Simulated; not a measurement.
Task: WSe2 in space group P6_3/mmc (No. 194; W on 2c, Se on 4f) is relaxed with plane-wave PAW r²SCAN. What lattice parameters of the conventional cell result?

Result: a = 3.315 Å, c = 13.722 Å.

Task: Give the free coordinates with the occupied sites.

Result: In one choice of origin and axes:

```tsv
atom	site	symmetry	x	y	z
W	2c	-6m2	0.3333	0.6667	0.2500
Se	4f	3m.	0.6667	0.3333	0.1289
```

Task: Is it a metal or does it have a gap at this level?

Result: A gap of 1.33 eV, indirect.

Measured, for comparison: gap (eV) 1.20 [bulk 2H; room temperature; as given in Carlos M. O. Bastos, Rafael Besse, Juarez L. F. Da Silva et al., Physical Review Materials (2019), arXiv:1903.08112] against 1.33 (no spin–orbit coupling); a (Å) 3.282 [room temperature; 300 K; as given in arXiv:1605.07067] against 3.315; c (Å) 12.960 [room temperature; 300 K; as given in arXiv:1605.07067] against 13.722. The calculation is for a static lattice.

The cell was relaxed with r²SCAN under the symmetry of its start. The run is not spin-polarised. A crystal of weakly bound layers computed without a dispersion correction: the cell and the soft elastic constants depend strongly on that. Spin–orbit coupling is left out wherever it is not named.

Potentials: the later of the program's two PAW sets.
